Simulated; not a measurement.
# BSiNH+ (triplet): correlated methods under varied settings, part 2 of 2

Gaussian basis; the settings change from run to run. The steps go on from the part before.

## Step 5: MRCISD+Q(relaxed)(4,8)/STO-3G

in.yaml

```yaml
crystal:
  periodic: [false, false, false]
  atoms:
    - {symbol: B, position_ang: [0.000000, 0.016116, 1.931055]}
    - {symbol: N, position_ang: [0.000000, 0.074561, 0.673291]}
    - {symbol: Si, position_ang: [0.000000, -0.093854, -1.030677]}
    - {symbol: H, position_ang: [0.000000, 1.406192, -1.349441]}
basis:
  gaussian: {orbitals: STO-3G}
total_charge: 1
magnetization: {spin_polarized: false, initial_magnetization: 2}
correlation: {method: fic_mrcisd_q_relaxed, electrons: outside_noble_gas, active_space: {window: {electrons: 4, orbitals: 8}, states: [{multiplicity: 3, weights: [1, 1, 1]}]}}
```

Command:

```sh
dft run in.yaml --threads 1 --pin off --events-out ev --progress --plain --max-ram 2393MiB
```

Log:

```text
Functional definition: HF
  name "HF"
  cite "Fock, Z. Phys. 61, 126 (1930) doi:10.1007/BF01340294"
  parent pbe
  exchange = exact_x
  correlation = 0
348 factors; integrals over basis functions are off by at most 2.7e-8 eV
mean field evaluation 1: about -9898.5202 eV, gradient 3.8e1 eV
mean field evaluation 2: about -9898.5541 eV, gradient 3.8e1 eV
mean field evaluation 4: about -9904.5036 eV, gradient 3.3e0 eV
mean field evaluation 8: about -9904.6871 eV, gradient 2.6e-1 eV
mean field evaluation 16: about -9902.8049 eV, gradient 1.9e0 eV
mean field evaluation 32: about -9902.9351 eV, gradient 8.5e-1 eV
mean field evaluation 64: about -9904.6416 eV, gradient 9.3e-1 eV
mean field -9904.68272802 eV, -363.9903766196 hartree, gradient 1.9e-6 eV, S^2 2.000000; 6 other end points of the search recorded, 0 dependent functions left out
reference -9904.68272802 eV, -363.9903766196 hartree; 14, 12 occupied and 6, 8 virtual orbitals, 348 factors
state -9905.18224940 eV, -364.0087336919 hartree
state -9902.61604590 eV, -363.9144274524 hartree
state -9902.37146520 eV, -363.9054392776 hartree
contracted CI cycle   1: correlation 0.00000000 eV, 0.0000000000 hartree, residual 1.26e1 eV
contracted CI cycle   2: correlation -3.22969787 eV, -0.1186892077 hartree, residual 3.48e0 eV
contracted CI cycle   3: correlation -3.56399054 eV, -0.1309742367 hartree, residual 1.29e0 eV
contracted CI cycle   4: correlation -3.61564574 eV, -0.1328725303 hartree, residual 5.51e-1 eV
contracted CI cycle   5: correlation -3.62437863 eV, -0.1331934578 hartree, residual 2.34e-1 eV
contracted CI cycle   6: correlation -3.62648315 eV, -0.1332707978 hartree, residual 1.39e-1 eV
contracted CI cycle   7: correlation -3.62700771 eV, -0.1332900748 hartree, residual 6.07e-2 eV
contracted CI cycle   8: correlation -3.62711797 eV, -0.1332941269 hartree, residual 2.53e-2 eV
contracted CI cycle   9: correlation -3.62713657 eV, -0.1332948106 hartree, residual 1.13e-2 eV
contracted CI cycle  10: correlation -3.62714024 eV, -0.1332949452 hartree, residual 4.22e-3 eV
contracted CI cycle  11: correlation -3.62714076 eV, -0.1332949643 hartree, residual 1.55e-3 eV
contracted CI cycle  12: correlation -3.62714083 eV, -0.1332949668 hartree, residual 6.00e-4 eV
state -9905.18224940 eV, -364.0087336919 hartree; corrected -9909.25222583 eV, -364.1583025669 hartree
contracted CI cycle   1: correlation 0.00000000 eV, 0.0000000000 hartree, residual 1.21e1 eV
contracted CI cycle   2: correlation -2.95964445 eV, -0.1087649274 hartree, residual 3.45e0 eV
contracted CI cycle   3: correlation -3.33661784 eV, -0.1226184439 hartree, residual 1.51e0 eV
contracted CI cycle   4: correlation -3.52052250 eV, -0.1293768157 hartree, residual 2.23e0 eV
contracted CI cycle   5: correlation -3.03954720 eV, -0.1117012992 hartree, residual 3.14e0 eV
contracted CI cycle   6: correlation -3.22749742 eV, -0.1186083426 hartree, residual 8.96e-1 eV
contracted CI cycle   7: correlation -3.25166577 eV, -0.1194965128 hartree, residual 4.12e-1 eV
contracted CI cycle   8: correlation -3.25844786 eV, -0.1197457500 hartree, residual 2.23e-1 eV
contracted CI cycle   9: correlation -3.26126806 eV, -0.1198493907 hartree, residual 2.06e-1 eV
contracted CI cycle  10: correlation -3.30041376 eV, -0.1212879686 hartree, residual 3.05e0 eV
contracted CI cycle  11: correlation -3.25787667 eV, -0.1197247595 hartree, residual 1.83e-1 eV
contracted CI cycle  12: correlation -3.25887144 eV, -0.1197613164 hartree, residual 7.84e-2 eV
contracted CI cycle  13: correlation -3.25908886 eV, -0.1197693066 hartree, residual 4.12e-2 eV
contracted CI cycle  14: correlation -3.25917894 eV, -0.1197726167 hartree, residual 3.45e-2 eV
contracted CI cycle  15: correlation -3.25830298 eV, -0.1197404258 hartree, residual 3.90e-1 eV
contracted CI cycle  16: correlation -3.25906104 eV, -0.1197682840 hartree, residual 2.80e-2 eV
contracted CI cycle  17: correlation -3.25908510 eV, -0.1197691685 hartree, residual 1.20e-2 eV
contracted CI cycle  18: correlation -3.25909027 eV, -0.1197693583 hartree, residual 6.12e-3 eV
contracted CI cycle  19: correlation -3.25909248 eV, -0.1197694394 hartree, residual 5.98e-3 eV
contracted CI cycle  20: correlation -3.25905358 eV, -0.1197680098 hartree, residual 1.09e-1 eV
contracted CI cycle  21: correlation -3.25908947 eV, -0.1197693289 hartree, residual 4.67e-3 eV
contracted CI cycle  22: correlation -3.25909021 eV, -0.1197693562 hartree, residual 2.33e-3 eV
contracted CI cycle  23: correlation -3.25909040 eV, -0.1197693631 hartree, residual 1.06e-3 eV
contracted CI cycle  24: correlation -3.25909047 eV, -0.1197693655 hartree, residual 9.68e-4 eV
contracted CI cycle  25: correlation -3.25909082 eV, -0.1197693785 hartree, residual 6.44e-3 eV
contracted CI cycle  26: correlation -3.25909038 eV, -0.1197693623 hartree, residual 9.84e-4 eV
contracted CI cycle  27: correlation -3.25909041 eV, -0.1197693635 hartree, residual 4.48e-4 eV
contracted CI cycle  28: correlation -3.25909042 eV, -0.1197693638 hartree, residual 2.29e-4 eV
state -9902.61604590 eV, -363.9144274524 hartree; corrected -9906.23804330 eV, -364.0475334020 hartree
contracted CI cycle   1: correlation 0.00000000 eV, 0.0000000000 hartree, residual 1.22e1 eV
contracted CI cycle   2: correlation -3.06289865 eV, -0.1125594493 hartree, residual 3.64e0 eV
contracted CI cycle   3: correlation -3.44882337 eV, -0.1267419213 hartree, residual 1.44e0 eV
contracted CI cycle   4: correlation -3.51354006 eV, -0.1291202158 hartree, residual 6.76e-1 eV
contracted CI cycle   5: correlation -3.52663333 eV, -0.1296013845 hartree, residual 3.82e-1 eV
contracted CI cycle   6: correlation -3.53221157 eV, -0.1298063809 hartree, residual 2.20e-1 eV
contracted CI cycle   7: correlation -3.53392440 eV, -0.1298693263 hartree, residual 1.29e-1 eV
contracted CI cycle   8: correlation -3.53450945 eV, -0.1298908265 hartree, residual 7.43e-2 eV
contracted CI cycle   9: correlation -3.53472558 eV, -0.1298987690 hartree, residual 4.38e-2 eV
contracted CI cycle  10: correlation -3.53481189 eV, -0.1299019409 hartree, residual 3.07e-2 eV
contracted CI cycle  11: correlation -3.53484814 eV, -0.1299032730 hartree, residual 1.98e-2 eV
contracted CI cycle  12: correlation -3.53486362 eV, -0.1299038421 hartree, residual 1.12e-2 eV
contracted CI cycle  13: correlation -3.53486822 eV, -0.1299040110 hartree, residual 5.97e-3 eV
contracted CI cycle  14: correlation -3.53486938 eV, -0.1299040538 hartree, residual 3.27e-3 eV
contracted CI cycle  15: correlation -3.53486979 eV, -0.1299040688 hartree, residual 2.00e-3 eV
contracted CI cycle  16: correlation -3.53486994 eV, -0.1299040742 hartree, residual 1.21e-3 eV
contracted CI cycle  17: correlation -3.53486999 eV, -0.1299040759 hartree, residual 5.94e-4 eV
state -9902.37146520 eV, -363.9054392776 hartree; corrected -9906.35260161 eV, -364.0517433422 hartree
state -9905.26995228 eV, -364.0119567131 hartree
state -9903.17884563 eV, -363.9351099613 hartree
state -9901.50004054 eV, -363.8734150122 hartree
contracted CI cycle   1: correlation 0.00000000 eV, 0.0000000000 hartree, residual 1.26e1 eV
contracted CI cycle   2: correlation -3.24396547 eV, -0.1192135320 hartree, residual 3.47e0 eV
contracted CI cycle   3: correlation -3.54518856 eV, -0.1302832764 hartree, residual 1.33e0 eV
contracted CI cycle   4: correlation -3.59030667 eV, -0.1319413367 hartree, residual 5.11e-1 eV
contracted CI cycle   5: correlation -3.59781402 eV, -0.1322172265 hartree, residual 2.25e-1 eV
contracted CI cycle   6: correlation -3.59927532 eV, -0.1322709284 hartree, residual 1.02e-1 eV
contracted CI cycle   7: correlation -3.59957785 eV, -0.1322820461 hartree, residual 4.70e-2 eV
contracted CI cycle   8: correlation -3.59964587 eV, -0.1322845456 hartree, residual 2.55e-2 eV
contracted CI cycle   9: correlation -3.59966628 eV, -0.1322852958 hartree, residual 1.20e-2 eV
contracted CI cycle  10: correlation -3.59967031 eV, -0.1322854438 hartree, residual 4.82e-3 eV
contracted CI cycle  11: correlation -3.59967100 eV, -0.1322854694 hartree, residual 2.18e-3 eV
contracted CI cycle  12: correlation -3.59967114 eV, -0.1322854746 hartree, residual 8.89e-4 eV
state -9905.26995228 eV, -364.0119567131 hartree; corrected -9909.27411015 eV, -364.1591068008 hartree
contracted CI cycle   1: correlation 0.00000000 eV, 0.0000000000 hartree, residual 1.15e1 eV
contracted CI cycle   2: correlation -2.61823181 eV, -0.0962182444 hartree, residual 3.52e0 eV
contracted CI cycle   3: correlation -2.92318086 eV, -0.1074249154 hartree, residual 1.30e0 eV
contracted CI cycle   4: correlation -2.96478465 eV, -0.1089538263 hartree, residual 5.43e-1 eV
contracted CI cycle   5: correlation -2.97135081 eV, -0.1091951283 hartree, residual 2.71e-1 eV
contracted CI cycle   6: correlation -2.97309884 eV, -0.1092593671 hartree, residual 1.37e-1 eV
contracted CI cycle   7: correlation -2.97362366 eV, -0.1092786539 hartree, residual 6.51e-2 eV
contracted CI cycle   8: correlation -2.97377129 eV, -0.1092840793 hartree, residual 3.49e-2 eV
contracted CI cycle   9: correlation -2.97382945 eV, -0.1092862166 hartree, residual 2.64e-2 eV
contracted CI cycle  10: correlation -2.97385472 eV, -0.1092871451 hartree, residual 1.63e-2 eV
contracted CI cycle  11: correlation -2.97386442 eV, -0.1092875016 hartree, residual 1.03e-2 eV
contracted CI cycle  12: correlation -2.97386779 eV, -0.1092876256 hartree, residual 6.02e-3 eV
contracted CI cycle  13: correlation -2.97386894 eV, -0.1092876680 hartree, residual 3.06e-3 eV
contracted CI cycle  14: correlation -2.97386919 eV, -0.1092876769 hartree, residual 1.99e-3 eV
contracted CI cycle  15: correlation -2.97386930 eV, -0.1092876809 hartree, residual 9.97e-4 eV
state -9903.17884563 eV, -363.9351099613 hartree; corrected -9906.42833922 eV, -364.0545266479 hartree
contracted CI cycle   1: correlation 0.00000000 eV, 0.0000000000 hartree, residual 1.30e1 eV
contracted CI cycle   2: correlation -3.52487942 eV, -0.1295369293 hartree, residual 4.11e0 eV
contracted CI cycle   3: correlation -4.02052514 eV, -0.1477515737 hartree, residual 1.90e0 eV
contracted CI cycle   4: correlation -4.12846695 eV, -0.1517183622 hartree, residual 8.64e-1 eV
contracted CI cycle   5: correlation -4.15424508 eV, -0.1526656907 hartree, residual 4.46e-1 eV
contracted CI cycle   6: correlation -4.16171383 eV, -0.1529401625 hartree, residual 3.25e-1 eV
contracted CI cycle   7: correlation -4.16527775 eV, -0.1530711342 hartree, residual 2.02e-1 eV
contracted CI cycle   8: correlation -4.16657710 eV, -0.1531188841 hartree, residual 1.20e-1 eV
contracted CI cycle   9: correlation -4.16705365 eV, -0.1531363971 hartree, residual 8.48e-2 eV
contracted CI cycle  10: correlation -4.16735713 eV, -0.1531475497 hartree, residual 5.17e-2 eV
contracted CI cycle  11: correlation -4.16749469 eV, -0.1531526049 hartree, residual 3.71e-2 eV
contracted CI cycle  12: correlation -4.16755171 eV, -0.1531547006 hartree, residual 2.31e-2 eV
contracted CI cycle  13: correlation -4.16757145 eV, -0.1531554258 hartree, residual 1.24e-2 eV
contracted CI cycle  14: correlation -4.16757729 eV, -0.1531556405 hartree, residual 7.32e-3 eV
contracted CI cycle  15: correlation -4.16757943 eV, -0.1531557191 hartree, residual 4.21e-3 eV
contracted CI cycle  16: correlation -4.16758000 eV, -0.1531557399 hartree, residual 2.34e-3 eV
contracted CI cycle  17: correlation -4.16758015 eV, -0.1531557456 hartree, residual 1.46e-3 eV
contracted CI cycle  18: correlation -4.16758022 eV, -0.1531557480 hartree, residual 8.05e-4 eV
state -9901.50004054 eV, -363.8734150122 hartree; corrected -9906.40260518 eV, -364.0535809395 hartree
state -9905.26995228 eV, -364.0119567131 hartree; corrected -9909.27411015 eV, -364.1591068008 hartree
state -9903.17884563 eV, -363.9351099613 hartree; corrected -9906.42833922 eV, -364.0545266479 hartree
state -9901.50004054 eV, -363.8734150122 hartree; corrected -9906.40260518 eV, -364.0535809395 hartree
state -9905.20836371 eV, -364.0096933749 hartree
state -9902.65257360 eV, -363.9157698209 hartree
state -9902.27693766 eV, -363.9019654548 hartree
contracted CI cycle   1: correlation -0.00000000 eV, -0.0000000000 hartree, residual 1.25e1 eV
contracted CI cycle   2: correlation -3.19245502 eV, -0.1173205581 hartree, residual 3.54e0 eV
contracted CI cycle   3: correlation -3.54026013 eV, -0.1301021602 hartree, residual 1.27e0 eV
contracted CI cycle   4: correlation -3.58942374 eV, -0.1319088896 hartree, residual 5.32e-1 eV
contracted CI cycle   5: correlation -3.59810079 eV, -0.1322277650 hartree, residual 2.36e-1 eV
contracted CI cycle   6: correlation -3.60003768 eV, -0.1322989444 hartree, residual 1.22e-1 eV
contracted CI cycle   7: correlation -3.60044708 eV, -0.1323139898 hartree, residual 5.17e-2 eV
contracted CI cycle   8: correlation -3.60052440 eV, -0.1323168312 hartree, residual 2.24e-2 eV
contracted CI cycle   9: correlation -3.60053850 eV, -0.1323173495 hartree, residual 1.03e-2 eV
contracted CI cycle  10: correlation -3.60054150 eV, -0.1323174594 hartree, residual 3.92e-3 eV
contracted CI cycle  11: correlation -3.60054193 eV, -0.1323174755 hartree, residual 1.48e-3 eV
contracted CI cycle  12: correlation -3.60054199 eV, -0.1323174778 hartree, residual 5.93e-4 eV
state -9905.20836371 eV, -364.0096933749 hartree; corrected -9909.25212950 eV, -364.1582990269 hartree
contracted CI cycle   1: correlation -0.00000000 eV, -0.0000000000 hartree, residual 1.20e1 eV
contracted CI cycle   2: correlation -2.92524415 eV, -0.1075007398 hartree, residual 3.55e0 eV
contracted CI cycle   3: correlation -3.33587955 eV, -0.1225913122 hartree, residual 1.63e0 eV
contracted CI cycle   4: correlation -3.56759249 eV, -0.1311066059 hartree, residual 2.62e0 eV
contracted CI cycle   5: correlation -3.03161019 eV, -0.1114096197 hartree, residual 2.72e0 eV
contracted CI cycle   6: correlation -3.19001908 eV, -0.1172310390 hartree, residual 8.90e-1 eV
contracted CI cycle   7: correlation -3.21283943 eV, -0.1180696714 hartree, residual 4.04e-1 eV
contracted CI cycle   8: correlation -3.21958182 eV, -0.1183174496 hartree, residual 2.42e-1 eV
contracted CI cycle   9: correlation -3.22277417 eV, -0.1184347663 hartree, residual 2.08e-1 eV
contracted CI cycle  10: correlation -3.20698012 eV, -0.1178543456 hartree, residual 1.22e0 eV
contracted CI cycle  11: correlation -3.21919084 eV, -0.1183030813 hartree, residual 1.43e-1 eV
contracted CI cycle  12: correlation -3.21990151 eV, -0.1183291979 hartree, residual 6.73e-2 eV
contracted CI cycle  13: correlation -3.22004749 eV, -0.1183345628 hartree, residual 3.31e-2 eV
contracted CI cycle  14: correlation -3.22008996 eV, -0.1183361235 hartree, residual 2.03e-2 eV
contracted CI cycle  15: correlation -3.22018234 eV, -0.1183395183 hartree, residual 8.41e-2 eV
contracted CI cycle  16: correlation -3.22005116 eV, -0.1183346975 hartree, residual 2.53e-2 eV
contracted CI cycle  17: correlation -3.22006703 eV, -0.1183352806 hartree, residual 9.03e-3 eV
contracted CI cycle  18: correlation -3.22006976 eV, -0.1183353810 hartree, residual 4.10e-3 eV
contracted CI cycle  19: correlation -3.22007040 eV, -0.1183354045 hartree, residual 2.46e-3 eV
contracted CI cycle  20: correlation -3.22007084 eV, -0.1183354206 hartree, residual 3.07e-3 eV
contracted CI cycle  21: correlation -3.22006968 eV, -0.1183353780 hartree, residual 6.28e-3 eV
contracted CI cycle  22: correlation -3.22007027 eV, -0.1183353996 hartree, residual 1.37e-3 eV
contracted CI cycle  23: correlation -3.22007033 eV, -0.1183354020 hartree, residual 6.01e-4 eV
contracted CI cycle  24: correlation -3.22007034 eV, -0.1183354024 hartree, residual 2.89e-4 eV
state -9902.65257360 eV, -363.9157698209 hartree; corrected -9906.22226678 eV, -364.0469536257 hartree
contracted CI cycle   1: correlation -0.00000000 eV, -0.0000000000 hartree, residual 1.22e1 eV
contracted CI cycle   2: correlation -3.09068324 eV, -0.1135805141 hartree, residual 3.75e0 eV
contracted CI cycle   3: correlation -3.51652154 eV, -0.1292297831 hartree, residual 1.41e0 eV
contracted CI cycle   4: correlation -3.57988392 eV, -0.1315583076 hartree, residual 6.65e-1 eV
contracted CI cycle   5: correlation -3.59252963 eV, -0.1320230288 hartree, residual 3.80e-1 eV
contracted CI cycle   6: correlation -3.59777029 eV, -0.1322156196 hartree, residual 2.25e-1 eV
contracted CI cycle   7: correlation -3.59962334 eV, -0.1322837177 hartree, residual 1.26e-1 eV
contracted CI cycle   8: correlation -3.60017284 eV, -0.1323039115 hartree, residual 6.93e-2 eV
contracted CI cycle   9: correlation -3.60035813 eV, -0.1323107207 hartree, residual 4.16e-2 eV
contracted CI cycle  10: correlation -3.60042728 eV, -0.1323132620 hartree, residual 2.68e-2 eV
contracted CI cycle  11: correlation -3.60045426 eV, -0.1323142536 hartree, residual 1.52e-2 eV
contracted CI cycle  12: correlation -3.60046293 eV, -0.1323145721 hartree, residual 8.48e-3 eV
contracted CI cycle  13: correlation -3.60046532 eV, -0.1323146601 hartree, residual 4.12e-3 eV
contracted CI cycle  14: correlation -3.60046585 eV, -0.1323146793 hartree, residual 2.28e-3 eV
contracted CI cycle  15: correlation -3.60046603 eV, -0.1323146862 hartree, residual 1.38e-3 eV
contracted CI cycle  16: correlation -3.60046611 eV, -0.1323146889 hartree, residual 8.84e-4 eV
contracted CI cycle  17: correlation -3.60046613 eV, -0.1323146899 hartree, residual 5.26e-4 eV
contracted CI cycle  18: correlation -3.60046614 eV, -0.1323146902 hartree, residual 2.84e-4 eV
state -9902.27693766 eV, -363.9019654548 hartree; corrected -9906.36276283 eV, -364.0521167600 hartree
state -9905.26995228 eV, -364.0119567131 hartree; corrected -9909.27411015 eV, -364.1591068008 hartree
state -9903.17884563 eV, -363.9351099613 hartree; corrected -9906.42833922 eV, -364.0545266479 hartree
state -9901.50004054 eV, -363.8734150122 hartree; corrected -9906.40260518 eV, -364.0535809395 hartree
WARN: the results are in doubt because another end's mean lies 0.074 eV lower, and its corrected mean 0.087 eV higher
Total energy: -9907.36835152 eV, -364.0890714628 hartree
In doubt: another end's mean lies 0.074 eV lower, and its corrected mean 0.087 eV higher
```

Wall time 17 s (1 thread of Arm Neoverse V1, shared host).

From the report: 394 determinants; active occupations (of the averaged states) 1.61, 1.06, 0.92, 0.34, 0.05, 0.01, 0.00, 0.00. The program marks this result as in doubt; its last lines say why.

## Step 6: CCSD(T) on UHF/cc-pVDZ

in.yaml

```yaml
crystal:
  periodic: [false, false, false]
  atoms:
    - {symbol: B, position_ang: [0.000000, 0.016116, 1.931055]}
    - {symbol: N, position_ang: [0.000000, 0.074561, 0.673291]}
    - {symbol: Si, position_ang: [0.000000, -0.093854, -1.030677]}
    - {symbol: H, position_ang: [0.000000, 1.406192, -1.349441]}
basis:
  gaussian: {orbitals: cc-pVDZ}
total_charge: 1
magnetization: {spin_polarized: true, initial_magnetization: 2}
correlation: {method: ccsd_t, electrons: outside_noble_gas}
scf: {lower_state_search: light}
output: {forces: true}
```

Same command.

Log, shortened:

```text
Functional definition: HF
  name "HF"
  cite "Fock, Z. Phys. 61, 126 (1930) doi:10.1007/BF01340294"
  parent pbe
[...]
497 factors; integrals over basis functions are off by at most 1.2e-3 eV
[...]
mean field -10021.68693059 eV, -368.2902017557 hartree, gradient 6.6e-6 eV, S^2 2.048764; 13 other end points of the search recorded, 0 dependent functions left out
determinant -10021.68693059 eV, -368.2902017557 hartree, with singles and doubles -10029.37475506 eV, -368.5727240941 hartree
determinant -10019.13924872 eV, -368.1965761738 hartree, with singles and doubles -10026.41555729 eV, -368.4639755819 hartree
determinant -10019.07894268 eV, -368.1943599678 hartree, with singles and doubles -10026.34381688 eV, -368.4613391705 hartree
determinant -10018.42432650 eV, -368.1703032669 hartree, with singles and doubles -10025.11218373 eV, -368.4160774869 hartree
[...]
7 core orbitals not correlated: weight in the atoms' cores, before any rotation towards them, 1.000 or more for the frozen orbitals, at most 0.000 for the correlated occupied ones
reference -10021.68693059 eV, -368.2902017557 hartree; 7, 5 occupied and 37, 39 virtual orbitals, 497 factors
second order -7.12237737 eV of doubles, -0.00000000 eV of singles
cycle   1  -7.68906527 eV  change   -1.2e-3 eV  update   2.5e-3
[...]
cycle  11  -7.69103774 eV  change    4.8e-7 eV  update   6.5e-7
perturbative correction -0.34985198 eV, -0.0128568233 hartree
[...]
Total energy: -10029.72782031 eV, -368.5856990026 hartree
Atom 0 at     0.000000     0.016116     1.931055 Å, force     0.000000    -0.207650     3.208942 eV/Å
Atom 1 at     0.000000     0.074561     0.673291 Å, force     0.000000    -0.519712    -4.270917 eV/Å
Atom 2 at     0.000000    -0.093854    -1.030677 Å, force    -0.000000     0.972723     1.765930 eV/Å
Atom 3 at     0.000000     1.406192    -1.349441 Å, force     0.000000    -0.245361    -0.703955 eV/Å
Dipole moment:     0.000000    -0.050368    -0.211731 e Å
```

Wall time 15 s (1 thread of Arm Neoverse V1, shared host).

From the report: ⟨S²⟩ of the determinant 2.049 (pure triplet: 2.00); correlation -8.0409 eV; T1 0.027; largest double amplitude 0.05.

## Step 7: The runs in one table

Where basis and cores are those of an earlier UCCSDT(Q)/cc-pVDZ run (-10029.7989 eV), and the state is the same kind, the miss against it is given. † marks a result that the program doubts.

```csv
level,correlated,functions,energy (eV),from UCCSDT(Q) (meV),time
HF/cc-pVDZ,,51,-10021.4951,8303.8,0.33 s
BCCD on UHF/cc-pVDZ,valence,51,-10029.3482,450.8,10 s
BCCD(T) on ROHF/cc-pVDZ,valence,51,-10029.7311,67.8,6.5 s
"MRCISD+Q(relaxed)(4,8)/STO-3G (mean of several states) †",outside noble gas,20,-9907.3684,,17 s
CCSD(T) on UHF/cc-pVDZ,outside noble gas,51,-10029.7278,71.1,15 s
```

## Step 8: Results

This closing draws on all 2 parts.

| quantity | value |
| --- | --- |
| runs | 5 |
| quickest | HF/cc-pVDZ, 0.33 s |
| slowest | MRCISD+Q(relaxed)(4,8)/STO-3G (mean of several states) †, 17 s |

In words: Total energies in different bases, with other cores or another treatment of relativity can't be set against each other. MRCISD+Q(relaxed)(4,8)/STO-3G (mean of several states) † took 50 times as long as HF/cc-pVDZ; the jobs differ in more than the method. Among the correlated runs with a miss given, it spans +68 to +451 meV. Hartree-Fock, CASSCF and CASCI lack dynamic correlation by design.
